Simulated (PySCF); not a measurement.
# HF/6-31+G(d) (spherical functions) run of CClF3 (SMILES FC(F)(F)Cl)

Wanted: a geometry optimisation of CClF3. The job is set up through a Python script.

Program for the calculation: PySCF 2.14.0.

2 further runs of the same task are left out: 2 set aside as unsound or not needed.

**Measured values to compare with.**

NIST CCCBDB quotes, for the gas: dipole moment 0.5 D.

The runs below are set against these values where they give the same quantity.

### Step 1. Starting point

CClF3: 5 atoms, total charge 0, spin state singlet. As SMILES, `FC(F)(F)Cl`. The coordinates come from a PBE0-D4/def2-TZVP relaxation. The run starts from this shape.

Bond lengths: F1–C2 1.322 Å, C2–F3 1.322 Å, C2–F4 1.322 Å, C2–Cl5 1.756 Å. Angles: F1–C2–F3 108.7°, F1–C2–F4 108.7°, F1–C2–Cl5 110.2°, F3–C2–F4 108.7°, F3–C2–Cl5 110.2°, F4–C2–Cl5 110.2°.

### Step 2. A structure relaxation at HF/6-31+G(d) (spherical functions)

Contents of job.py:

```python
from pyscf import gto
from pyscf.geomopt.geometric_solver import kernel as optimise

mol = gto.M(
    atom='''
F    0.213700   0.019100   1.326100
C   -0.002200  -0.082500   0.026100
F   -1.249600  -0.474600  -0.167100
F    0.811700  -0.999000  -0.468500
Cl   0.276300   1.463300  -0.758000
''',
    basis='6-31+g*',
    verbose=3,
    spin=0,
    max_memory=1860,
)

mf = mol.RHF()
mf.conv_tol = 1e-10
converged, mol_eq = optimise(mf, maxsteps=60, convergence_set='GAU_TIGHT')
print('converged:', converged)
print(mol_eq.tostring())

mf.reset(mol_eq)
mol = mol_eq
mf.kernel()
if not mf.converged:
    mf = mf.newton().run(mf.mo_coeff, mf.mo_occ)
e_tot = mf.e_tot
print('Final energy', e_tot)
```

On the command line:

```console
$ OMP_NUM_THREADS=1 python job.py
```

Output:

```text
convergence_set           GAU_TIGHT
maxiter                   60
----------------------------------------------------------
Custom engine selected.
Bonds will be generated from interatomic distances less than 1.20 times sum of covalent radii
15 internal coordinates being used (instead of 15 Cartesians)
Internal coordinate system (atoms numbered from 1):
Distance 1-2
Distance 2-3
Distance 2-4
Distance 2-5
Angle 1-2-3
Angle 1-2-4
Angle 1-2-5
Angle 3-2-4
Angle 3-2-5
Angle 4-2-5
Translation-X 1-5
Translation-Y 1-5
Translation-Z 1-5
Rotation-A 1-5
Rotation-B 1-5
Rotation-C 1-5
> ===== Optimization Info: ====
> Job type: Energy minimization
> Maximum number of optimization cycles: 60
> Initial / maximum trust radius (Angstrom): 0.100 / 0.300
> Convergence Criteria:
> Will converge when all 5 criteria are reached:
>  |Delta-E| < 1.00e-06
>  RMS-Grad  < 1.00e-05
>  Max-Grad  < 1.50e-05
>  RMS-Disp  < 4.00e-05
>  Max-Disp  < 6.00e-05
> === End Optimization Info ===

Geometry optimization cycle 1
Cartesian coordinates (Angstrom)
 Atom        New coordinates             dX        dY        dZ
   F   0.213700   0.019100   1.326100    0.000000  0.000000  0.000000
   C  -0.002200  -0.082500   0.026100    0.000000  0.000000  0.000000
   F  -1.249600  -0.474600  -0.167100    0.000000  0.000000  0.000000
   F   0.811700  -0.999000  -0.468500    0.000000  0.000000  0.000000
  Cl   0.276300   1.463300  -0.758000    0.000000  0.000000  0.000000

WARN: Mole.unit (angstrom) is changed to Bohr

converged SCF energy = -795.670241568967
[... 9 lines left out ...]
Step    0 : Gradient = 1.326e-02/1.626e-02 (rms/max) Energy = -795.6702415690
[... 10 lines left out ...]
converged SCF energy = -795.670942620146
[... 20 lines left out ...]
converged SCF energy = -795.670970456046
[... 20 lines left out ...]
converged SCF energy = -795.67098043434
[... 20 lines left out ...]
converged SCF energy = -795.670980773047
[... 20 lines left out ...]
converged SCF energy = -795.670980783571
[... 2 lines left out ...]
0 F     0.0000002526     0.0000002062     0.0000032715
1 C     0.0000029961     0.0000146341    -0.0000073003
2 F    -0.0000033083    -0.0000010225    -0.0000003007
3 F     0.0000021862    -0.0000026830    -0.0000013731
4 Cl    -0.0000021267    -0.0000111348     0.0000057026
----------------------------------------------
cycle 6: E = -795.670980784  dE = -1.0524e-08  norm(grad) = 2.17763e-05
Step    5 : Displace = 4.022e-05/6.682e-05 (rms/max) Trust = 2.828e-01 (+) Grad = 9.739e-06/1.663e-05 (rms/max) E (change) = -795.6709807836 (-1.052e-08) Quality = 1.146
Hessian Eigenvalues: 5.00000e-02 5.00000e-02 5.00000e-02 ... 6.14928e-01 6.15017e-01 6.92596e-01

Geometry optimization cycle 7
Cartesian coordinates (Angstrom)
 Atom        New coordinates             dX        dY        dZ
   F   0.210876   0.015681   1.312688    0.000000 -0.000003 -0.000001
   C  -0.001818  -0.080208   0.024928   -0.000003 -0.000009  0.000005
   F  -1.236019  -0.472507  -0.163772    0.000001 -0.000002  0.000001
   F   0.802151  -0.990969  -0.461800   -0.000002  0.000000  0.000002
  Cl   0.274710   1.454302  -0.753444    0.000003  0.000014 -0.000007
converged SCF energy = -795.670980783969
--------------- RHF_Scanner gradients ---------------
         x                y                z
0 F     0.0000003218    -0.0000002828     0.0000004784
1 C     0.0000000861     0.0000016039    -0.0000006412
2 F    -0.0000005246    -0.0000005249    -0.0000001523
3 F     0.0000000785    -0.0000002687     0.0000001280
4 Cl     0.0000000383    -0.0000005275     0.0000001871
----------------------------------------------
cycle 7: E = -795.670980784  dE = -3.98018e-10  norm(grad) = 2.09449e-06
Step    6 : Displace = 9.004e-06/1.626e-05 (rms/max) Trust = 3.000e-01 (+) Grad = 9.367e-07/1.729e-06 (rms/max) E (change) = -795.6709807840 (-3.980e-10) Quality = 1.060
Hessian Eigenvalues: 5.00000e-02 5.00000e-02 5.00000e-02 ... 6.14928e-01 6.15017e-01 6.92596e-01
Converged! =D

converged: True
F           0.21087596        0.01568125        1.31268782
C          -0.00181804       -0.08020764        0.02492838
F          -1.23601882       -0.47250691       -0.16377183
F           0.80215109       -0.99096911       -0.46180012
Cl          0.27470981        1.45430241       -0.75344424
converged SCF energy = -795.670980783971
Final energy -795.6709807839712
```

Run time: 58 s. Hardware: 1 thread of Arm Neoverse V1, shared host; peak memory 0.21 GiB.

Steps, from the record of the run:

```
step  energy from the first frame kept (eV)  largest force (eV/Å)
   0                                 0.0000                0.8360
   1                                -0.0191                0.1889
   2                                -0.0198                0.0912
   3                                -0.0201                0.0182
   4                                -0.0201                0.0048
   5                                -0.0201                0.0009
   6                                -0.0201                0.0001
```

After the run. Bond lengths: F1–C2 1.309 Å, C2–F3 1.309 Å, C2–F4 1.309 Å, C2–Cl5 1.743 Å. Angles: F1–C2–F3 108.5°, F1–C2–F4 108.5°, F1–C2–Cl5 110.4°, F3–C2–F4 108.5°, F3–C2–Cl5 110.4°, F4–C2–Cl5 110.4°.

### Step 3. Outcome

Level: HF/6-31+G* (spherical functions).

| quantity | value |
| --- | --- |
| total energy at the end | -795.67098 Eh |
| dipole moment | 0.53 D |
| HOMO energy | -13.83 eV |
| LUMO energy | 2.06 eV |
| HOMO–LUMO gap | 15.89 eV |

What this shows: At the final geometry: Bond lengths: F1–C2 1.309 Å, C2–F3 1.309 Å, C2–F4 1.309 Å, C2–Cl5 1.743 Å. Angles: F1–C2–F3 108.5°, F1–C2–F4 108.5°, F1–C2–Cl5 110.4°, F3–C2–F4 108.5°, F3–C2–Cl5 110.4°, F4–C2–Cl5 110.4°. The optimisation took 6 steps and changed the energy by -0.020 eV. Experiment gives 0.50 D for the dipole moment (NIST CCCBDB), so the computed value is 0.03 D (7 %) too high.
